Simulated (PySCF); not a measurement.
PySCF input (M06-L/def2-TZVPD):

```python
from pyscf import gto, scf, dft

mol = gto.M(
    atom='''
    C    -0.57228123    0.00747040   -0.00078176
    F     0.71108630   -0.07346237   -0.05506023
    H    -0.92248287    0.17658991    1.10430640
    H    -0.90855118    1.12961277    0.01268942
    H    -1.13505528   -0.68986378   -0.61676320
    ''',
    basis='def2-tzvpd',
    charge=1,
    spin=1,
    verbose=4,
)

mf = dft.UKS(mol, xc='m06l').density_fit(auxbasis='def2-universal-jkfit')
mf.grids.level = 4
mf.conv_tol = 1e-9
mf.max_cycle = 100
mf.max_memory = 1500
mf.kernel()
if not mf.converged:
    mf = mf.newton()
    mf.kernel(mf.make_rdm1())
for _ in range(2):
    mo, _, stable, _ = mf.stability(return_status=True)
    if stable:
        break
    mf.kernel(mf.make_rdm1(mo, mf.mo_occ))
mf.analyze()
```

Output:

```
PySCF version 2.14.0

[INPUT] verbose = 4
[INPUT] num. atoms = 5
[INPUT] num. electrons = 17
[INPUT] charge = 1
[INPUT] spin (= nelec alpha-beta = 2S) = 1
[INPUT] symmetry False subgroup None
[INPUT] Mole.unit = angstrom
[INPUT] Symbol           X                Y                Z      unit          X                Y                Z       unit  Magmom
[INPUT]  1 C     -0.572281230000   0.007470400000  -0.000781760000 AA   -1.081454790929   0.014117010041  -0.001477312295 Bohr   0.0
[INPUT]  2 F      0.711086300000  -0.073462370000  -0.055060230000 AA    1.343758357930  -0.138823759761  -0.104048755056 Bohr   0.0
[INPUT]  3 H     -0.922482870000   0.176589910000   1.104306400000 AA   -1.743239978903   0.333706566262   2.086836653604 Bohr   0.0
[INPUT]  4 H     -0.908551180000   1.129612770000   0.012689420000 AA   -1.716912900350   2.134658762111   0.023979528480 Bohr   0.0
[INPUT]  5 H     -1.135055280000  -0.689863780000  -0.616763200000 AA   -2.144943615442  -1.303653607457  -1.165513531710 Bohr   0.0

nuclear repulsion = 38.523039594276
number of shells = 42
number of NR pGTOs = 140
number of NR cGTOs = 104
basis = def2-tzvpd
ecp = {}

******** <class 'pyscf.df.df_jk.DFUKS'> ********
method = DFUKS
initial guess = minao
damping factor = 0
level_shift factor = 0
DIIS = <class 'pyscf.scf.diis.CDIIS'>
diis_start_cycle = 1
diis_space = 8
diis_damp = 0
SCF conv_tol = 1e-09
SCF conv_tol_grad = None
SCF max_cycles = 100
direct_scf = False
number electrons alpha = 9  beta = 8
XC library pyscf.dft.libxc version 7.1.2
    S. Lehtola, C. Steigemann, M. J. T. Oliveira, and M. A. L. Marques,  SoftwareX 7, 1–5 (2018)
XC functionals = m06l
    Y. Zhao and D. G. Truhlar,  J. Chem. Phys. 125, 194101 (2006)
    Y. Zhao and D. G. Truhlar,  J. Chem. Phys. 125, 194101 (2006)
    Y. Zhao and D. G. Truhlar,  Theor. Chem. Acc. 120, 215 (2008)
radial grids:
    Treutler-Ahlrichs [JCP 102, 346 (1995); DOI:10.1063/1.469408] (M4) radial grids

becke partition: Becke, JCP 88, 2547 (1988); DOI:10.1063/1.454033
pruning grids: <function nwchem_prune>
grids dens level: 4
symmetrized grids: False
atomic radii adjust function: <function treutler_atomic_radii_adjust>
small_rho_cutoff = 0
Set gradient conv threshold to 3.16228e-05
tot grids = 104568
init E= -139.805399336997
  alpha nocc = 9  HOMO = -0.314527086145869  LUMO = 0.00681089709847882
  beta  nocc = 8  HOMO = -0.402517155821084  LUMO = -0.314527086145862

WARN: HOMO -0.314527086145869 >= LUMO -0.314527086145862

[...]
  beta  nocc = 8  HOMO = -0.650744126380857  LUMO = -0.566309621594634
  HOMO = -0.635561832767  LUMO = -0.566309621595  gap/eV = 1.88445
Extra cycle  E= -139.32842649526  delta_E= 1.42e-10  |g|= 2.2e-05  |ddm|= 1.67e-05
converged SCF energy = -139.32842649526  <S^2> = 0.75310486  2S+1 = 2.0031025
uhf_internal: lowest eigs of H = [0.40944255 0.41782794 0.48328506]
<class 'pyscf.df.df_jk.DFUKS'> wavefunction is stable in the internal stability analysis
**** SCF Summaries ****
Total Energy =                        -139.328426495260487
Nuclear Repulsion Energy =              38.523039594275971
One-electron Energy =                 -262.235585932773574
Two-electron Energy =                   84.384119843237130
Two-electron Coulomb Energy =          100.999123104401647
DFT Exchange-Correlation Energy =      -16.615003261164510
HOMO-LUMO gap [eV] =                     1.884448650952500
**** MO energy ****
                             alpha | beta                alpha | beta
MO #1   energy= -24.8872304535305  | -24.87635107592    occ= 1 | 1
MO #2   energy= -10.4945877808381  | -10.489907320703   occ= 1 | 1
MO #3   energy= -1.58233889302626  | -1.55461342960003  occ= 1 | 1
MO #4   energy= -1.02344767278245  | -0.990286710810725 occ= 1 | 1
MO #5   energy= -0.845859573465606 | -0.82626549883928  occ= 1 | 1
MO #6   energy= -0.810240979154226 | -0.798823710381928 occ= 1 | 1
MO #7   energy= -0.809476056639636 | -0.755635274289112 occ= 1 | 1
MO #8   energy= -0.667833961136729 | -0.650744126380857 occ= 1 | 1
MO #9   energy= -0.635561832767099 | -0.566309621594634 occ= 1 | 0
MO #10  energy= -0.231270840662254 | -0.215939877967185 occ= 0 | 0
MO #11  energy= -0.226538160677579 | -0.196268539331924 occ= 0 | 0
MO #12  energy= -0.208868908757659 | -0.184677412838704 occ= 0 | 0
MO #13  energy= -0.149572241679689 | -0.146927113790337 occ= 0 | 0
MO #14  energy= -0.120287593402233 | -0.108399157735162 occ= 0 | 0
MO #15  energy= -0.111995608902576 | -0.0961115630547809 occ= 0 | 0
MO #16  energy= -0.0852940367062119 | -0.080347459580933 occ= 0 | 0
MO #17  energy= -0.0677411329998936 | -0.0608895162016815 occ= 0 | 0
MO #18  energy= -0.0492326361214829 | -0.0354029479461142 occ= 0 | 0
MO #19  energy= -0.0303830544754296 | -0.0128722665723499 occ= 0 | 0
MO #20  energy= -0.0191400123347353 | 0.00118312962415095 occ= 0 | 0
MO #21  energy= -0.0110573300068435 | 0.0361488133311775 occ= 0 | 0
MO #22  energy= 0.0240618554951659 | 0.0362707628337133 occ= 0 | 0
MO #23  energy= 0.0500811338280953 | 0.058037155960814  occ= 0 | 0
MO #24  energy= 0.054532001687929  | 0.0661087272022545 occ= 0 | 0
MO #25  energy= 0.0619025392254159 | 0.0764663123847412 occ= 0 | 0
MO #26  energy= 0.0838616843572876 | 0.103603550333709  occ= 0 | 0
MO #27  energy= 0.0881102084841231 | 0.104984807329355  occ= 0 | 0
MO #28  energy= 0.0993780190988915 | 0.109096489458387  occ= 0 | 0
MO #29  energy= 0.123646004565767  | 0.133474592726816  occ= 0 | 0
MO #30  energy= 0.14794461917536   | 0.157122335131211  occ= 0 | 0
MO #31  energy= 0.172587539084131  | 0.179143593706071  occ= 0 | 0
MO #32  energy= 0.188267327287841  | 0.210755316900695  occ= 0 | 0
MO #33  energy= 0.213141766740342  | 0.224712876193414  occ= 0 | 0
MO #34  energy= 0.229658111696718  | 0.249011059312651  occ= 0 | 0
MO #35  energy= 0.242672866267589  | 0.249735357606281  occ= 0 | 0
MO #36  energy= 0.356987605608143  | 0.375006435652053  occ= 0 | 0
MO #37  energy= 0.382689851685372  | 0.393878485135985  occ= 0 | 0
MO #38  energy= 0.387017600324577  | 0.397446570300491  occ= 0 | 0
MO #39  energy= 0.39863820177157   | 0.401279197067458  occ= 0 | 0
MO #40  energy= 0.430731614767708  | 0.441049173546492  occ= 0 | 0
MO #41  energy= 0.462951513417069  | 0.46993897415942   occ= 0 | 0
MO #42  energy= 0.471005939491331  | 0.472720847654712  occ= 0 | 0
MO #43  energy= 0.481030899608522  | 0.486697022165141  occ= 0 | 0
MO #44  energy= 0.526113217205697  | 0.529825851906928  occ= 0 | 0
MO #45  energy= 0.573345728454305  | 0.588576266418916  occ= 0 | 0
MO #46  energy= 0.575832477207802  | 0.593557152083805  occ= 0 | 0
MO #47  energy= 0.718989188089829  | 0.727447441945328  occ= 0 | 0
MO #48  energy= 0.71997754668129   | 0.74089205458105   occ= 0 | 0
MO #49  energy= 0.739238955026347  | 0.748521535106456  occ= 0 | 0
MO #50  energy= 0.821979048679774  | 0.822874889338778  occ= 0 | 0
MO #51  energy= 0.823472937420603  | 0.8352932511987    occ= 0 | 0
MO #52  energy= 0.868083570610995  | 0.884030841554875  occ= 0 | 0
MO #53  energy= 0.993624860986419  | 1.00394246316182   occ= 0 | 0
MO #54  energy= 1.2735917170406    | 1.30547000275715   occ= 0 | 0
MO #55  energy= 1.32987426219705   | 1.35878383263823   occ= 0 | 0
MO #56  energy= 1.34329101167501   | 1.37431659526623   occ= 0 | 0
MO #57  energy= 1.41407037575617   | 1.4246443047885    occ= 0 | 0
MO #58  energy= 1.50675734092983   | 1.54210566653075   occ= 0 | 0
MO #59  energy= 1.53418715832771   | 1.55587000008384   occ= 0 | 0
MO #60  energy= 1.61572345827305   | 1.65296122611341   occ= 0 | 0
MO #61  energy= 1.71076538919337   | 1.72979970008379   occ= 0 | 0
MO #62  energy= 1.74585004267392   | 1.78814576648308   occ= 0 | 0
MO #63  energy= 1.86283193748719   | 1.8764956519969    occ= 0 | 0
MO #64  energy= 1.90498914876209   | 1.93457711858555   occ= 0 | 0
MO #65  energy= 1.99860685733994   | 2.02309358383334   occ= 0 | 0
MO #66  energy= 2.08581068644485   | 2.1016190491661    occ= 0 | 0
MO #67  energy= 2.11497436363104   | 2.13761233937376   occ= 0 | 0
MO #68  energy= 2.1985690565264    | 2.22807665070978   occ= 0 | 0
MO #69  energy= 2.26163072652674   | 2.30334527855985   occ= 0 | 0
MO #70  energy= 2.29451264124185   | 2.3053761485524    occ= 0 | 0
MO #71  energy= 2.32622203182202   | 2.35806255396282   occ= 0 | 0
MO #72  energy= 2.43995222420936   | 2.45708715765902   occ= 0 | 0
MO #73  energy= 2.52826408523572   | 2.55015218842793   occ= 0 | 0
MO #74  energy= 2.77466211380035   | 2.79153241822576   occ= 0 | 0
MO #75  energy= 2.80639709539078   | 2.8350991219515    occ= 0 | 0
MO #76  energy= 2.85856760605797   | 2.90469159339996   occ= 0 | 0
MO #77  energy= 2.95164165632969   | 2.96972869396971   occ= 0 | 0
MO #78  energy= 2.99337998532793   | 3.01898590380307   occ= 0 | 0
MO #79  energy= 3.05973727996676   | 3.09635083819123   occ= 0 | 0
MO #80  energy= 3.10931709596843   | 3.11821345378556   occ= 0 | 0
MO #81  energy= 3.1721066308219    | 3.18093535417538   occ= 0 | 0
MO #82  energy= 3.2657692424674    | 3.29806781501396   occ= 0 | 0
MO #83  energy= 3.33454541479148   | 3.37125565533572   occ= 0 | 0
MO #84  energy= 3.59830399562194   | 3.60072452802022   occ= 0 | 0
MO #85  energy= 3.60011928720875   | 3.64987306541041   occ= 0 | 0
MO #86  energy= 3.77426534183749   | 3.78027565437242   occ= 0 | 0
MO #87  energy= 3.83103412372162   | 3.84012898343663   occ= 0 | 0
MO #88  energy= 3.9327300633244    | 3.97366409872293   occ= 0 | 0
MO #89  energy= 4.09615765526599   | 4.10484475613088   occ= 0 | 0
MO #90  energy= 5.07889662463275   | 5.09652960846131   occ= 0 | 0
MO #91  energy= 6.64711261980462   | 6.68143729879848   occ= 0 | 0
MO #92  energy= 6.64941172673763   | 6.68374302720628   occ= 0 | 0
MO #93  energy= 6.80901286285001   | 6.83637136482715   occ= 0 | 0
MO #94  energy= 6.81904180618168   | 6.84309611948319   occ= 0 | 0
MO #95  energy= 7.16180229515379   | 7.19260965318882   occ= 0 | 0
MO #96  energy= 7.20846899597763   | 7.21648721057188   occ= 0 | 0
MO #97  energy= 7.28609622932719   | 7.3051431553083    occ= 0 | 0
MO #98  energy= 8.28799670154658   | 8.31546177560608   occ= 0 | 0
MO #99  energy= 8.2920831737476    | 8.33806276125755   occ= 0 | 0
MO #100 energy= 8.5992015025932    | 8.64193223289516   occ= 0 | 0
MO #101 energy= 8.6487195214859    | 8.66524854723293   occ= 0 | 0
MO #102 energy= 9.0856015716013    | 9.10009519156414   occ= 0 | 0
MO #103 energy= 22.1686163256722   | 22.1683566312913   occ= 0 | 0
MO #104 energy= 57.1506752786291   | 57.1524776578175   occ= 0 | 0
```
